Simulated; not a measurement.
# Computed properties of CsBr

CsBr:
```
CELL_PARAMETERS angstrom
      4.35768     0.00000     0.00000
      0.00000     4.35768     0.00000
      0.00000     0.00000     4.35768
ATOMIC_POSITIONS crystal
  Cs 0.00000 0.00000 0.00000
  Br 0.50000 0.50000 0.50000
```

Space group Pm-3m (No. 221), CsCl type; conventional cell a = b = c = 4.3577 Å, α = β = γ = 90.00°.

Method: HSE06 (plane waves, PAW). The cell and atoms are relaxed at this level. Other levels are named where they apply.

### Cell and energy

```yaml
volume_per_atom: 41.37 Å³
density: 4.27 g/cm³
```

### Electronic structure

```yaml
band_gap: 5.50 eV (smallest direct gap 5.51 eV)
valence_band_maximum: at M
conduction_band_minimum: at Γ
```

### Mechanics

```yaml
Bulk modulus (Birch–Murnaghan fit): 13.1 GPa
Pressure derivative B′: 5.1
```

### Charges

```yaml
bader_charges: Cs +0.84, Br -0.84 e
```

Measured values beside these (the calculation is for a static lattice, so differences also hold thermal and zero-point effects unless the basis says static lattice):

```tsv
quantity	measured	HSE06	basis and source
gap (eV)	7.30	5.50 (no spin–orbit coupling)	temperature not stated; as given in arXiv:cond-mat/9809176
```

The HSE06 relaxation kept the symmetry of its start. The hybrid was solved on a coarse mesh, the path and, where they were found, the r²SCAN edge points; its band edges are the extreme levels among these. Scalar-relativistic: spin–orbit coupling is off unless named, which matters more the heavier the elements.

Potentials: the later of the program's two PAW sets.
